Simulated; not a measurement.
**BNH (doublet): correlated methods under varied settings at distance B1–N2 = 1.620 Å**

Aim: run BNH (doublet) at one geometry under a spread of methods and options, and see what each costs and gives.

Method: the settings change from run to run; program: unnamed code, Gaussian basis.

21 further runs of the same task are left out: 2 for a known fault of the program, 13 that didn't finish, 6 set aside as unsound or not needed.

**1. What is computed**

The geometry derives from a PBE0/def2-TZVP stationary point (not a proven minimum). One bond is set to the value named and the two fragments are kept rigid.

3 atoms, charge 0, spin multiplicity 2.

Atoms are counted from 1 here; the program's logs count them from 0.

Bond lengths: B1–N2 1.620 Å, B1–H3 1.174 Å. Angles: N2–B1–H3 180.0°.

**2. CISD/STO-3G**

The input, in.yaml:

```yaml
crystal:
  periodic: [false, false, false]
  atoms:
    - {symbol: B, position_ang: [0.000000, 0.000000, 0.148703]}
    - {symbol: N, position_ang: [0.000000, 0.000000, -1.471297]}
    - {symbol: H, position_ang: [0.000000, 0.000000, 1.322595]}
basis:
  gaussian: {orbitals: STO-3G, point_charges: [{charge: -1.00, position_ang: [2.515, 0.351, 0.652]}]}
magnetization: {spin_polarized: false, initial_magnetization: 1}
hamiltonian: {pseudopotentials: {relativity: none}}
correlation: {active_space: {ras: {orbitals: [4, 1, 4], electrons: 9, max_holes: 2, max_particles: 2}, fixed_orbitals: true}}
accuracy: high
```

Launch:

```bash
> dft run in.yaml --threads 1 --pin off --events-out ev --progress --plain --max-ram 2393MiB
```

The log of the run:

```text
Functional definition: HF
  name "HF"
  cite "Fock, Z. Phys. 61, 126 (1930) doi:10.1007/BF01340294"
  parent pbe
  exchange = exact_x
  correlation = 0
167 factors; integrals over basis functions are off by at most 6.1e-9 eV
mean field evaluation 1: about -2132.5362 eV, gradient 3.0e1 eV
mean field evaluation 2: about -2132.5375 eV, gradient 3.0e1 eV
mean field evaluation 4: about -2136.4053 eV, gradient 3.0e0 eV
mean field evaluation 8: about -2136.7415 eV, gradient 5.8e-1 eV
mean field evaluation 16: about -2136.7475 eV, gradient 1.0e-8 eV
mean field evaluation 32: about -2136.4959 eV, gradient 1.6e-2 eV
mean field evaluation 64: about -2136.5524 eV, gradient 3.7e0 eV
mean field -2136.74753674 eV, -78.5240236357 hartree, gradient 1.3e-8 eV, S^2 0.750000; 6 other end points of the search recorded, 0 dependent functions left out
reference -2136.74753674 eV, -78.5240236357 hartree; 7, 6 occupied and 4, 5 virtual orbitals, 167 factors
state -2140.49415665 eV, -78.6617093778 hartree
Total energy: -2140.49415665 eV, -78.6617093778 hartree
```

Wall time 0.12 s (1 thread of Arm Neoverse V2, shared host).

From the report: 753 determinants.

**3. CCSDT(Q) on ROHF/6-31G**

The input, in.yaml:

```yaml
crystal:
  periodic: [false, false, false]
  atoms:
    - {symbol: B, position_ang: [0.000000, 0.000000, 0.148703]}
    - {symbol: N, position_ang: [0.000000, 0.000000, -1.471297]}
    - {symbol: H, position_ang: [0.000000, 0.000000, 1.322595]}
basis:
  gaussian: {orbitals: 6-31G}
magnetization: {spin_polarized: false, initial_magnetization: 1}
correlation: {method: ccsdt_q, electrons: outside_noble_gas}
scf: {lower_state_search: light}
```

Same command.

The log of the run:

```text
Functional definition: HF
  name "HF"
  cite "Fock, Z. Phys. 61, 126 (1930) doi:10.1007/BF01340294"
  parent pbe
  exchange = exact_x
  correlation = 0
449 factors; integrals over basis functions are off by at most 8.0e-8 eV
mean field evaluation 1: about -2161.5928 eV, gradient 2.6e1 eV
mean field evaluation 2: about -2161.5941 eV, gradient 2.6e1 eV
mean field evaluation 4: about -2163.8053 eV, gradient 3.0e0 eV
mean field evaluation 8: about -2163.9635 eV, gradient 2.3e-1 eV
mean field evaluation 16: about -2163.8025 eV, gradient 3.0e0 eV
mean field evaluation 32: about -2161.4295 eV, gradient 1.9e0 eV
mean field evaluation 64: about -2161.4706 eV, gradient 9.1e-2 eV
mean field evaluation 96: about -2161.4696 eV, gradient 6.4e-3 eV
mean field evaluation 128: about -2160.2132 eV, gradient 1.2e-2 eV
mean field evaluation 160: about -2158.6020 eV, gradient 1.5e-3 eV
mean field evaluation 192: about -2160.2134 eV, gradient 4.3e-1 eV
mean field evaluation 224: about -2158.6059 eV, gradient 1.5e0 eV
mean field -2163.96399810 eV, -79.5242101427 hartree, gradient 2.9e-6 eV, S^2 0.750000; 4 other end points of the search recorded, 0 dependent functions left out
mean field evaluation 256: about -2164.7861 eV, gradient 4.1e-3 eV
mean field evaluation 288: about -2163.9366 eV, gradient 5.4e-3 eV
mean field evaluation 320: about -2162.7138 eV, gradient 1.2e0 eV
determinant -2163.96399810 eV, -79.5242101427 hartree, with singles and doubles -2168.83967359 eV, -79.7033879122 hartree
determinant -2161.46958316 eV, -79.4325420844 hartree, with singles and doubles -2167.01811452 eV, -79.6364468511 hartree
determinant -2163.67544195 eV, -79.5136058997 hartree, with singles and doubles -2168.84888483 eV, -79.7037264188 hartree
determinant -2163.67544195 eV, -79.5136058997 hartree, with singles and doubles -2168.85283677 eV, -79.7038716501 hartree
determinant -2163.96399810 eV, -79.5242101427 hartree, with singles and doubles -2168.84581854 eV, -79.7036137348 hartree
unrestricted determinant -2164.78540033 eV, -79.5543961177 hartree, S^2 1.4623
2 core orbitals not correlated: weight in the atoms' cores, before any rotation towards them, 1.000 or more for the frozen orbitals, at most 0.000 for the correlated occupied ones
reference -2163.96399810 eV, -79.5242101427 hartree; 5, 4 occupied and 13, 14 virtual orbitals, 449 factors
second order -4.40067327 eV of doubles, -0.01411478 eV of singles
cycle   1  -4.36135890 eV  change    5.4e-2 eV  update   1.5e-1
cycle   2  -4.78473890 eV  change   -4.2e-1 eV  update   8.7e-2
cycle   3  -5.15282118 eV  change   -3.7e-1 eV  update   4.5e-2
cycle   4  -5.15223386 eV  change    5.9e-4 eV  update   1.6e-2
cycle   5  -5.15131327 eV  change    9.2e-4 eV  update   9.3e-3
cycle   6  -5.16149493 eV  change   -1.0e-2 eV  update   5.6e-3
cycle   7  -5.16500905 eV  change   -3.5e-3 eV  update   3.7e-3
cycle   8  -5.16663416 eV  change   -1.6e-3 eV  update   2.4e-3
cycle   9  -5.16880120 eV  change   -2.2e-3 eV  update   1.8e-3
cycle  10  -5.16916685 eV  change   -3.7e-4 eV  update   1.0e-3
cycle  11  -5.16972379 eV  change   -5.6e-4 eV  update   5.8e-4
cycle  12  -5.16995240 eV  change   -2.3e-4 eV  update   3.3e-4
cycle  13  -5.17024982 eV  change   -3.0e-4 eV  update   1.4e-4
cycle  14  -5.17042045 eV  change   -1.7e-4 eV  update   5.9e-5
cycle  15  -5.17042099 eV  change   -5.3e-7 eV  update   3.3e-5
cycle  16  -5.17043349 eV  change   -1.2e-5 eV  update   2.0e-5
cycle  17  -5.17043482 eV  change   -1.3e-6 eV  update   1.2e-5
cycle  18  -5.17043085 eV  change    4.0e-6 eV  update   6.6e-6
cycle  19  -5.17043181 eV  change   -9.7e-7 eV  update   4.1e-6
cycle  20  -5.17043412 eV  change   -2.3e-6 eV  update   2.5e-6
cycle  21  -5.17043611 eV  change   -2.0e-6 eV  update   1.8e-6
cycle  22  -5.17043755 eV  change   -1.4e-6 eV  update   1.4e-6
cycle  23  -5.17043920 eV  change   -1.6e-6 eV  update   1.0e-6
cycle  24  -5.17043910 eV  change    1.0e-7 eV  update   6.0e-7
perturbative correction -0.02077127 eV, -0.0007633299 hartree
Total energy: -2169.15520846 eV, -79.7149836049 hartree
```

Run time: 3.3 s. Hardware: 1 thread of Arm Neoverse V2, shared host.

From the report: correlation -5.1912 eV; T1 0.045; largest double amplitude 0.20.

**4. BCCD(T) on ROHF/6-31G**

Changes to in.yaml since step 3:

```diff
@@ -9,3 +9,3 @@
 magnetization: {spin_polarized: false, initial_magnetization: 1}
-correlation: {method: ccsdt_q, electrons: outside_noble_gas}
-scf: {lower_state_search: light}
+correlation: {method: bccd_t, electrons: outside_noble_gas}
+accuracy: high
```

Launched as before.

The log of the run:

```text
Functional definition: HF
  name "HF"
  cite "Fock, Z. Phys. 61, 126 (1930) doi:10.1007/BF01340294"
  parent pbe
  exchange = exact_x
  correlation = 0
468 factors; integrals over basis functions are off by at most 3.2e-9 eV
mean field evaluation 1: about -2161.5928 eV, gradient 2.6e1 eV
mean field evaluation 2: about -2161.5941 eV, gradient 2.6e1 eV
mean field evaluation 4: about -2163.8053 eV, gradient 3.0e0 eV
mean field evaluation 8: about -2163.9635 eV, gradient 2.3e-1 eV
mean field evaluation 16: about -2161.5939 eV, gradient 2.6e1 eV
mean field evaluation 32: about -2163.9640 eV, gradient 1.8e-8 eV
mean field evaluation 64: about -2161.4554 eV, gradient 5.4e-1 eV
mean field evaluation 96: about -2161.4689 eV, gradient 1.8e-1 eV
mean field evaluation 128: about -2160.2129 eV, gradient 2.5e-1 eV
mean field evaluation 160: about -2158.6020 eV, gradient 1.3e-2 eV
mean field evaluation 192: about -2159.9965 eV, gradient 7.7e0 eV
mean field evaluation 224: about -2158.6059 eV, gradient 1.5e0 eV
mean field -2163.96399811 eV, -79.5242101431 hartree, gradient 1.5e-8 eV, S^2 0.750000; 4 other end points of the search recorded, 0 dependent functions left out
mean field evaluation 256: about -2164.7861 eV, gradient 4.1e-3 eV
mean field evaluation 288: about -2163.9366 eV, gradient 6.3e-2 eV
mean field evaluation 320: about -2162.5495 eV, gradient 1.4e0 eV
determinant -2163.96399811 eV, -79.5242101431 hartree, with singles and doubles -2168.83967394 eV, -79.7033879251 hartree
determinant -2161.46958317 eV, -79.4325420847 hartree, with singles and doubles -2167.01811443 eV, -79.6364468478 hartree
determinant -2163.67544194 eV, -79.5136058993 hartree, with singles and doubles -2168.84888466 eV, -79.7037264127 hartree
determinant -2163.67544194 eV, -79.5136058993 hartree, with singles and doubles -2168.85283659 eV, -79.7038716434 hartree
determinant -2163.96399811 eV, -79.5242101431 hartree, with singles and doubles -2168.84581842 eV, -79.7036137303 hartree
unrestricted determinant -2164.78540034 eV, -79.5543961183 hartree, S^2 1.4623
2 core orbitals not correlated: weight in the atoms' cores, before any rotation towards them, 1.000 or more for the frozen orbitals, at most 0.000 for the correlated occupied ones
reference -2163.96399811 eV, -79.5242101431 hartree; 5, 4 occupied and 13, 14 virtual orbitals, 468 factors
second order -4.40067328 eV of doubles, -0.01411478 eV of singles
cycle   1  -4.79940022 eV  change    8.2e-2 eV  update   5.1e-2
cycle   2  -4.81336451 eV  change   -1.4e-2 eV  update   2.3e-2
cycle   3  -4.82707916 eV  change   -1.4e-2 eV  update   6.5e-3
cycle   4  -4.82135239 eV  change    5.7e-3 eV  update   3.4e-3
cycle   5  -4.82332700 eV  change   -2.0e-3 eV  update   2.7e-3
cycle   6  -4.82409162 eV  change   -7.6e-4 eV  update   1.4e-3
cycle   7  -4.82407626 eV  change    1.5e-5 eV  update   6.1e-4
cycle   8  -4.82425989 eV  change   -1.8e-4 eV  update   3.3e-4
cycle   9  -4.82429363 eV  change   -3.4e-5 eV  update   1.8e-4
cycle  10  -4.82424933 eV  change    4.4e-5 eV  update   9.3e-5
cycle  11  -4.82421338 eV  change    3.6e-5 eV  update   5.3e-5
cycle  12  -4.82414599 eV  change    6.7e-5 eV  update   3.2e-5
cycle  13  -4.82411541 eV  change    3.1e-5 eV  update   1.6e-5
cycle  14  -4.82410259 eV  change    1.3e-5 eV  update   8.6e-6
cycle  15  -4.82409629 eV  change    6.3e-6 eV  update   5.0e-6
cycle  16  -4.82409728 eV  change   -1.0e-6 eV  update   2.2e-6
cycle  17  -4.82409632 eV  change    9.6e-7 eV  update   1.1e-6
cycle  18  -4.82409578 eV  change    5.5e-7 eV  update   4.5e-7
cycle  19  -4.82409604 eV  change   -2.7e-7 eV  update   2.6e-7
cycle  20  -4.82409587 eV  change    1.7e-7 eV  update   1.8e-7
cycle  21  -4.82409577 eV  change    9.8e-8 eV  update   1.3e-7
cycle  22  -4.82409578 eV  change   -6.4e-9 eV  update   6.3e-8
cycle  23  -4.82409378 eV  change    2.0e-6 eV  update   3.3e-7
cycle  24  -4.82409389 eV  change   -1.1e-7 eV  update   1.9e-7
cycle  25  -4.82409362 eV  change    2.7e-7 eV  update   7.7e-8
cycle  26  -4.82409359 eV  change    3.3e-8 eV  update   2.3e-8
cycle  27  -4.82409357 eV  change    1.9e-8 eV  update   1.1e-8
cycle  28  -4.82409358 eV  change   -7.1e-9 eV  update   5.9e-9
cycle  29  -4.82409358 eV  change   -5.2e-9 eV  update   3.7e-9
cycle  30  -4.82409359 eV  change   -2.5e-9 eV  update   2.0e-9
cycle  31  -4.82409359 eV  change  -7.2e-10 eV  update  9.1e-10
cycle  32  -4.82409359 eV  change  -2.0e-10 eV  update  5.3e-10
perturbative correction -0.29130288 eV, -0.0107051833 hartree
Total energy: -2169.07939457 eV, -79.7121974958 hartree
```

Run time: 1.1 s. Hardware: 1 thread of Arm Neoverse V2, shared host.

From the report: correlation -5.1154 eV; largest double amplitude 0.17.

**5. CASSCF(3,10)/6-31G**

Changes to in.yaml since step 4:

```diff
@@ -9,3 +9,3 @@
 magnetization: {spin_polarized: false, initial_magnetization: 1}
-correlation: {method: bccd_t, electrons: outside_noble_gas}
-accuracy: high
+hamiltonian: {pseudopotentials: {relativity: scalar}}
+correlation: {active_space: {window: {electrons: 3, orbitals: 10}}}
```

Same command.

The log of the run:

```text
Functional definition: HF
  name "HF"
  cite "Fock, Z. Phys. 61, 126 (1930) doi:10.1007/BF01340294"
  parent pbe
  exchange = exact_x
  correlation = 0
290 factors; integrals over basis functions are off by at most 2.4e-4 eV
mean field evaluation 1: about -2162.5194 eV, gradient 2.6e1 eV
mean field evaluation 2: about -2162.5206 eV, gradient 2.6e1 eV
mean field evaluation 4: about -2164.7310 eV, gradient 3.0e0 eV
mean field evaluation 8: about -2164.8893 eV, gradient 2.3e-1 eV
mean field evaluation 16: about -2164.8901 eV, gradient 1.3e-1 eV
mean field evaluation 32: about -2162.5992 eV, gradient 1.4e0 eV
mean field -2164.88981742 eV, -79.5582333753 hartree, gradient 2.9e-6 eV, S^2 0.750000; 4 other end points of the search recorded, 0 dependent functions left out
reference -2164.88981742 eV, -79.5582333753 hartree; 7, 6 occupied and 13, 14 virtual orbitals, 290 factors
state -2166.63825733 eV, -79.6224873566 hartree
Total energy: -2166.63825733 eV, -79.6224873566 hartree
Relativity: scalar
```

Run time: 3.7 s. Hardware: 1 thread of Arm Neoverse V2, shared host.

From the report: 450 determinants; active occupations 1.82, 0.97, 0.17, 0.03, 0.00, 0.00, 0.00, 0.00, 0.00, 0.00.

**6. BCCD on UHF/aug-cc-pVDZ**

The input, in.yaml:

```yaml
crystal:
  periodic: [false, false, false]
  atoms:
    - {symbol: B, position_ang: [0.000000, 0.000000, 0.148703]}
    - {symbol: N, position_ang: [0.000000, 0.000000, -1.471297]}
    - {symbol: H, position_ang: [0.000000, 0.000000, 1.322595]}
basis:
  gaussian: {orbitals: aug-cc-pVDZ}
magnetization: {spin_polarized: true, initial_magnetization: 1}
correlation: {method: bccd, electrons: outside_noble_gas}
output: {forces: true}
```

The command is unchanged.

The log of the run:

```text
Functional definition: HF
  name "HF"
  cite "Fock, Z. Phys. 61, 126 (1930) doi:10.1007/BF01340294"
  parent pbe
  exchange = exact_x
  correlation = 0
543 factors; integrals over basis functions are off by at most 1.3e-3 eV
mean field evaluation 1: about -2162.7292 eV, gradient 1.9e1 eV
mean field evaluation 2: about -2162.7296 eV, gradient 1.9e1 eV
mean field evaluation 4: about -2165.0805 eV, gradient 2.3e0 eV
mean field evaluation 8: about -2165.1100 eV, gradient 8.7e-1 eV
mean field evaluation 16: about -2165.7436 eV, gradient 3.0e-6 eV
mean field evaluation 32: about -2165.1535 eV, gradient 9.5e-1 eV
mean field evaluation 64: about -2165.1453 eV, gradient 7.6e-6 eV
mean field evaluation 96: about -2165.1922 eV, gradient 1.1e0 eV
mean field evaluation 128: about -2164.9759 eV, gradient 2.0e0 eV
mean field evaluation 160: about -2163.3686 eV, gradient 8.9e-4 eV
mean field evaluation 192: about -2159.5062 eV, gradient 6.6e0 eV
mean field evaluation 224: about -2163.5213 eV, gradient 5.9e-2 eV
mean field evaluation 256: about -2165.7436 eV, gradient 2.6e-4 eV
mean field evaluation 288: about -2159.6410 eV, gradient 7.3e0 eV
mean field evaluation 320: about -2158.6120 eV, gradient 8.8e0 eV
mean field evaluation 352: about -2160.4335 eV, gradient 1.4e-1 eV
mean field evaluation 384: about -2165.7432 eV, gradient 1.1e-1 eV
mean field evaluation 416: about -2157.8110 eV, gradient 9.8e0 eV
mean field evaluation 448: about -2153.1957 eV, gradient 1.1e1 eV
mean field -2165.74357377 eV, -79.5896083424 hartree, gradient 3.0e-6 eV, S^2 1.427170; 9 other end points of the search recorded, 0 dependent functions left out
determinant -2165.74357377 eV, -79.5896083424 hartree, with singles and doubles -2172.01792907 eV, -79.8201866467 hartree
determinant -2165.14527066 eV, -79.5676211085 hartree, with singles and doubles -2171.97991492 eV, -79.8187896524 hartree
determinant -2163.52141718 eV, -79.5079455940 hartree, with singles and doubles -2168.92468221 eV, -79.7065119213 hartree
determinant -2163.36857689 eV, -79.5023288167 hartree, with singles and doubles -2169.94740261 eV, -79.7440962028 hartree
determinant -2165.74357377 eV, -79.5896083424 hartree, with singles and doubles -2172.08058974 eV, -79.8224893838 hartree
determinant -2165.14527066 eV, -79.5676211085 hartree, with singles and doubles -2172.02461081 eV, -79.8204321962 hartree
2 core orbitals not correlated: weight in the atoms' cores, before any rotation towards them, 1.000 or more for the frozen orbitals, at most 0.000 for the correlated occupied ones
reference -2165.74357377 eV, -79.5896083424 hartree; 5, 4 occupied and 48, 49 virtual orbitals, 543 factors
second order -4.86439452 eV of doubles, -0.00000000 eV of singles
cycle   1  -6.27254477 eV  change    6.4e-2 eV  update   9.0e-2
cycle   2  -6.34947935 eV  change   -7.7e-2 eV  update   3.3e-2
cycle   3  -6.32140620 eV  change    2.8e-2 eV  update   2.0e-2
cycle   4  -6.29178408 eV  change    3.0e-2 eV  update   1.5e-2
cycle   5  -6.28408789 eV  change    7.7e-3 eV  update   9.7e-3
cycle   6  -6.27942145 eV  change    4.7e-3 eV  update   5.8e-3
cycle   7  -6.27583613 eV  change    3.6e-3 eV  update   2.9e-3
cycle   8  -6.27467230 eV  change    1.2e-3 eV  update   1.5e-3
cycle   9  -6.27446077 eV  change    2.1e-4 eV  update   8.5e-4
cycle  10  -6.27495147 eV  change   -4.9e-4 eV  update   5.3e-4
cycle  11  -6.27523439 eV  change   -2.8e-4 eV  update   3.1e-4
cycle  12  -6.27497000 eV  change    2.6e-4 eV  update   1.6e-4
cycle  13  -6.27502356 eV  change   -5.4e-5 eV  update   9.0e-5
cycle  14  -6.27512282 eV  change   -9.9e-5 eV  update   4.8e-5
cycle  15  -6.27512776 eV  change   -4.9e-6 eV  update   1.8e-5
cycle  16  -6.27513883 eV  change   -1.1e-5 eV  update   7.9e-6
cycle  17  -6.27514080 eV  change   -2.0e-6 eV  update   4.3e-6
cycle  18  -6.27514462 eV  change   -3.8e-6 eV  update   2.3e-6
cycle  19  -6.27514605 eV  change   -1.4e-6 eV  update   1.2e-6
WARN: the results are in doubt because among natural orbitals full CI differs from the method by -0.189 eV
the calculation of the forces begins
Total energy: -2172.01871982 eV, -79.8202157064 hartree
Atom 0 at     0.000000     0.000000     0.148703 Å, force    -0.000000     0.000000    -8.046329 eV/Å
Atom 1 at     0.000000     0.000000    -1.471297 Å, force     0.000000     0.000000     7.644475 eV/Å
Atom 2 at     0.000000     0.000000     1.322595 Å, force    -0.000000    -0.000000     0.401854 eV/Å
Dipole moment:     0.000000     0.000000     0.657788 e Å
In doubt: among natural orbitals full CI differs from the method by -0.189 eV
```

It took 9.5 s on 1 thread of Arm Neoverse V2, shared host; peak memory 0.29 GiB.

From the report: ⟨S²⟩ of the determinant 1.427 (pure doublet: 0.75); correlation -6.2751 eV; largest double amplitude 0.08. The determinant is far from a pure spin state, so its energy mixes those of several spin states (harmless only where they are near-degenerate, as at dissociation). Mind the lines of doubt at the end of the log.

**7. The runs in one table**

Where basis and cores are those of an earlier FCI/6-31G run (-2169.1595 eV), and the state is the same kind, the miss against it is given. † marks a result that the program doubts.

```csv
level,correlated,functions,energy (eV),from FCI (meV),time
CISD/STO-3G (beside a point charge),valence,11,-2140.4942,,0.12 s
CCSDT(Q) on ROHF/6-31G,outside noble gas,20,-2169.1552,4.3,3.3 s
BCCD(T) on ROHF/6-31G,outside noble gas,20,-2169.0794,80.1,1.1 s
"CASSCF(3,10)/6-31G (relativity set)",,20,-2166.6383,,3.7 s
BCCD on UHF/aug-cc-pVDZ †,outside noble gas,55,-2172.0187,,9.5 s
```

**8. Outcome**

| quantity | value |
| --- | --- |
| runs | 5 |
| quickest | CISD/STO-3G (beside a point charge), 0.12 s |
| slowest | BCCD on UHF/aug-cc-pVDZ †, 9.5 s |

What this shows: Total energies in different bases, with other cores or another treatment of relativity can't be set against each other. BCCD on UHF/aug-cc-pVDZ † took 79 times as long as CISD/STO-3G (beside a point charge); the jobs differ in more than the method. Among the correlated runs with a miss given, it spans +4 to +80 meV.
